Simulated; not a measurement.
**P2 (triplet): one geometry, many settings at distance P1–P2 = 1.614 Å**

What do other methods and options give for P2 (triplet) at this geometry, and how long do they take?

The runs use an electronic-structure code, Gaussian basis; the settings change from run to run.

33 further runs of the same task are left out: 10 for a known fault of the program, 23 that didn't finish.

**1. The geometry**

The geometry derives from a PBE0/def2-TZVP stationary point (not a proven minimum). One bond is set to the value named and the two fragments are kept rigid.

2 atoms, charge 0, spin multiplicity 3.

Atoms are counted from 1 here; the program's logs count them from 0.

Bond lengths: P1–P2 1.614 Å.

**2. HF/6-31G**

Input file in.yaml:

```yaml
crystal:
  periodic: [false, false, false]
  atoms:
    - {symbol: P, position_ang: [0.000000, 0.000000, 0.000000]}
    - {symbol: P, position_ang: [0.000000, 0.000000, 1.614000]}
basis:
  gaussian: {orbitals: 6-31G}
magnetization: {spin_polarized: false, initial_magnetization: 2}
hamiltonian: {xc: hf}
output: {forces: true, orbitals: {seedname: orbitals}}
```

Run with:

```console
> dft run in.yaml --threads 1 --pin off --events-out ev --progress --plain --max-ram 2393MiB
```

The log of the run:

```text
Functional definition: HF
  name "HF"
  cite "Fock, Z. Phys. 61, 126 (1930) doi:10.1007/BF01340294"
  parent pbe
  exchange = exact_x
  correlation = 0
280 factors; integrals over basis functions are off by at most 9.8e-5 eV
mean field evaluation 1: about -18533.2286 eV, gradient 6.0e0 eV
mean field evaluation 2: about -18533.2384 eV, gradient 6.1e0 eV
mean field evaluation 4: about -18533.4533 eV, gradient 2.6e-1 eV
mean field evaluation 8: about -18533.4538 eV, gradient 1.5e-5 eV
mean field evaluation 16: about -18533.4656 eV, gradient 1.7e-2 eV
mean field evaluation 32: about -18533.4538 eV, gradient 2.5e-6 eV
mean field evaluation 64: about -18533.3409 eV, gradient 3.1e-1 eV
mean field evaluation 96: about -18533.3834 eV, gradient 6.6e-1 eV
mean field evaluation 128: about -18533.2800 eV, gradient 1.0e-6 eV
mean field evaluation 160: about -18533.4538 eV, gradient 1.2e-3 eV
mean field -18533.46564659 eV, -681.0923000779 hartree, gradient 2.7e-6 eV, S^2 2.000000; 8 other end points of the search recorded, 0 dependent functions left out
the calculation of the forces begins
reference -18533.46564659 eV, -681.0923000779 hartree; 16, 14 occupied and 10, 12 virtual orbitals, 280 factors
Total energy: -18533.46564659 eV, -681.0923000779 hartree
Atom 0 at     0.000000     0.000000     0.000000 Å, force     0.000000    -0.000000   -28.843837 eV/Å
Atom 1 at     0.000000     0.000000     1.614000 Å, force    -0.000000     0.000000    28.843837 eV/Å
Dipole moment:     0.297926    -0.000000    -0.000000 e Å
```

Run time: 0.51 s. Hardware: 1 thread of Arm Neoverse V1, shared host.

**3. CCSD(T) on UHF/6-31G**

Input file in.yaml:

```yaml
crystal:
  periodic: [false, false, false]
  atoms:
    - {symbol: P, position_ang: [0.000000, 0.000000, 0.000000]}
    - {symbol: P, position_ang: [0.000000, 0.000000, 1.614000]}
basis:
  gaussian: {orbitals: 6-31G}
magnetization: {spin_polarized: true, initial_magnetization: 2}
hamiltonian: {pseudopotentials: {relativity: none}}
correlation: {method: ccsd_t, electrons: outside_noble_gas, diis_vectors: 2}
scf: {omitted_lower_state_checks: [cluster_reference]}
```

Launched as before.

The log of the run (excerpt; [...] marks lines left out):

```text
Functional definition: HF
  name "HF"
  cite "Fock, Z. Phys. 61, 126 (1930) doi:10.1007/BF01340294"
  parent pbe
[...]
280 factors; integrals over basis functions are off by at most 9.8e-5 eV
[...]
mean field -18533.56333927 eV, -681.0958902177 hartree, gradient 1.2e-6 eV, S^2 2.011941; 15 other end points of the search recorded, 0 dependent functions left out
10 core orbitals not correlated: weight in the atoms' cores, before any rotation towards them, 1.000 or more for the frozen orbitals, at most 0.000 for the correlated occupied ones
reference -18533.56333927 eV, -681.0958902177 hartree; 6, 4 occupied and 10, 12 virtual orbitals, 280 factors
second order -2.57722444 eV of doubles, -0.00000000 eV of singles
cycle   1  -2.75034174 eV  change   -1.7e-1 eV  update   5.5e-2
[...]
cycle  10  -2.89439205 eV  change    7.3e-6 eV  update   6.8e-6
perturbative correction -0.06919960 eV, -0.0025430383 hartree
Total energy: -18536.52693092 eV, -681.2048002022 hartree
Checks for a lower state left out: cluster_reference
```

Run time: 0.78 s. Hardware: 1 thread of Arm Neoverse V1, shared host.

From the report: ⟨S²⟩ of the determinant 2.012 (pure triplet: 2.00); correlation -2.9636 eV; T1 0.012; largest double amplitude 0.11.

**4. BCCD/def2-mTZVP**

Input file in.yaml:

```yaml
crystal:
  periodic: [false, false, false]
  atoms:
    - {symbol: P, position_ang: [0.000000, 0.000000, 0.000000]}
    - {symbol: P, position_ang: [0.000000, 0.000000, 1.614000]}
basis:
  gaussian: {orbitals: def2-mTZVP}
magnetization: {spin_polarized: false, initial_magnetization: 2}
hamiltonian: {xc: {name: PBE0}}
correlation: {method: bccd, electrons: valence, diis_vectors: 2}
output: {forces: true}
```

Launched as before.

The log of the run (excerpt; [...] marks lines left out):

```text
Functional definition: PBE0
  name "PBE0"
  cite "Adamo & Barone, J. Chem. Phys. 110, 6158 (1999) doi:10.1063/1.478522"
  cite "Perdew, Burke & Ernzerhof, Phys. Rev. Lett. 77, 3865 (1996) doi:10.1103/PhysRevLett.77.3865"
  parent pbe
[...]
348 factors; integrals over basis functions are off by at most 1.2e-3 eV
[...]
mean field -18563.65308690 eV, -682.2016680476 hartree, gradient 4.4e-6 eV, S^2 2.000000; 5 other end points of the search recorded, 0 dependent functions left out
[...]
10 core orbitals not correlated: weight in the atoms' cores, before any rotation towards them, 1.000 or more for the frozen orbitals, at most 0.000 for the correlated occupied ones
reference -18537.10759934 eV, -681.2261393728 hartree; 6, 4 occupied and 28, 30 virtual orbitals, 348 factors
second order -5.59364260 eV of doubles, -0.22437018 eV of singles
cycle   1  -5.91149134 eV  change   -9.7e-2 eV  update   7.0e-2
[...]
cycle  15  -6.12918362 eV  change   -2.7e-8 eV  update   1.2e-7
[...]
Total energy: -18543.23678296 eV, -681.4513827164 hartree
Atom 0 at     0.000000     0.000000     0.000000 Å, force    -0.000000    -0.000000   -22.783103 eV/Å
Atom 1 at     0.000000     0.000000     1.614000 Å, force    -0.000000    -0.000000    22.783103 eV/Å
Dipole moment:     0.000000     0.000000     0.000000 e Å
```

Wall time 4.8 s (1 thread of Arm Neoverse V1, shared host).

From the report: correlation -6.1292 eV; largest double amplitude 0.09.

**5. MRCISD+Q(2,3)/6-31G***

Input file in.yaml:

```yaml
crystal:
  periodic: [false, false, false]
  atoms:
    - {symbol: P, position_ang: [0.000000, 0.000000, 0.000000]}
    - {symbol: P, position_ang: [0.000000, 0.000000, 1.614000]}
basis:
  gaussian: {orbitals: "6-31G*", fitting: {mean_field: def2-universal-jkfit}}
magnetization: {spin_polarized: false, initial_magnetization: 2}
correlation: {method: fic_mrcisd_q, electrons: outside_noble_gas, active_space: {window: {electrons: 2, orbitals: 3}}}
```

The command is unchanged.

The log of the run (excerpt; [...] marks lines left out):

```text
Functional definition: HF
  name "HF"
  cite "Fock, Z. Phys. 61, 126 (1930) doi:10.1007/BF01340294"
  parent pbe
[...]
256 factors; integrals over basis functions are off by at most 4.4e-2 eV
[...]
mean field -18536.35910477 eV, -681.1986327050 hartree, gradient 1.8e-6 eV, S^2 2.000000; 18 other end points of the search recorded, 0 dependent functions left out
reference -18536.31293648 eV, -681.1969360515 hartree; 16, 14 occupied and 22, 24 virtual orbitals, 256 factors
state -18536.35910477 eV, -681.1986327050 hartree
contracted CI cycle   1: correlation 0.00000000 eV, 0.0000000000 hartree, residual 1.67e1 eV
contracted CI cycle   2: correlation -4.86904014 eV, -0.1789339248 hartree, residual 2.60e0 eV
contracted CI cycle   3: correlation -5.03620932 eV, -0.1850772790 hartree, residual 8.36e-1 eV
contracted CI cycle   4: correlation -5.05648541 eV, -0.1858224113 hartree, residual 3.35e-1 eV
contracted CI cycle   5: correlation -5.06162126 eV, -0.1860111504 hartree, residual 1.93e-1 eV
contracted CI cycle   6: correlation -5.06320419 eV, -0.1860693222 hartree, residual 1.09e-1 eV
contracted CI cycle   7: correlation -5.06360653 eV, -0.1860841077 hartree, residual 4.40e-2 eV
contracted CI cycle   8: correlation -5.06366490 eV, -0.1860862529 hartree, residual 1.55e-2 eV
contracted CI cycle   9: correlation -5.06367259 eV, -0.1860865354 hartree, residual 6.26e-3 eV
contracted CI cycle  10: correlation -5.06367383 eV, -0.1860865808 hartree, residual 2.46e-3 eV
contracted CI cycle  11: correlation -5.06367401 eV, -0.1860865874 hartree, residual 9.24e-4 eV
contracted CI cycle  12: correlation -5.06367403 eV, -0.1860865883 hartree, residual 3.25e-4 eV
state -18536.35910477 eV, -681.1986327050 hartree; corrected -18542.02584439 eV, -681.4068815448 hartree
WARN: 1 active orbitals are nearly empty or full. The corrections depend on them more than the energy does, and are more stable in an active space without them
Total energy: -18542.02584439 eV, -681.4068815448 hartree
```

Wall time 2.9 s (1 thread of Arm Neoverse V1, shared host).

From the report: 4 determinants; active occupations 1.00, 1.00, 0.00. The report marks this result as in doubt.

**6. CCSD on UHF/6-31++G****

Input file in.yaml:

```yaml
crystal:
  periodic: [false, false, false]
  atoms:
    - {symbol: P, position_ang: [0.000000, 0.000000, 0.000000]}
    - {symbol: P, position_ang: [0.000000, 0.000000, 1.614000]}
basis:
  gaussian: {orbitals: "6-31++G**"}
magnetization: {spin_polarized: true, initial_magnetization: 2}
correlation: {method: ccsd, electrons: valence}
scf: {omitted_lower_state_checks: [cluster_reference]}
output: {forces: true}
```

Launched as before.

The log of the run (excerpt; [...] marks lines left out):

```text
Functional definition: HF
  name "HF"
  cite "Fock, Z. Phys. 61, 126 (1930) doi:10.1007/BF01340294"
  parent pbe
[...]
390 factors; integrals over basis functions are off by at most 1.6e-3 eV
[...]
mean field -18536.55874283 eV, -681.2059692683 hartree, gradient 8.1e-7 eV, S^2 2.019116; 16 other end points of the search recorded, 0 dependent functions left out
10 core orbitals not correlated: weight in the atoms' cores, before any rotation towards them, 1.000 or more for the frozen orbitals, at most 0.000 for the correlated occupied ones
reference -18536.55874283 eV, -681.2059692683 hartree; 6, 4 occupied and 30, 32 virtual orbitals, 390 factors
second order -4.32607940 eV of doubles, -0.00000000 eV of singles
cycle   1  -4.89138517 eV  change   -5.7e-1 eV  update   6.2e-2
[...]
cycle  21  -5.16307072 eV  change    3.4e-8 eV  update   2.8e-8
WARN: in the space of 9 natural orbitals, full CI finds another state of this spin 0.149 eV below this run's state, or below the method's energy where it doesn't find this run's state
[...]
Total energy: -18541.72181356 eV, -681.3957086177 hartree
Atom 0 at     0.000000     0.000000     0.000000 Å, force    -0.000000    -0.000000   -29.039306 eV/Å
Atom 1 at     0.000000     0.000000     1.614000 Å, force    -0.000000    -0.000000    29.039306 eV/Å
Dipole moment:     0.000000     0.000000    -0.000000 e Å
Checks for a lower state left out: cluster_reference
```

Wall time 3.9 s (1 thread of Arm Neoverse V1, shared host).

From the report: ⟨S²⟩ of the determinant 2.019 (pure triplet: 2.00); correlation -5.1631 eV; T1 0.012; largest double amplitude 0.13. The report marks this result as in doubt.

(Part 1 of 2 ends here.)
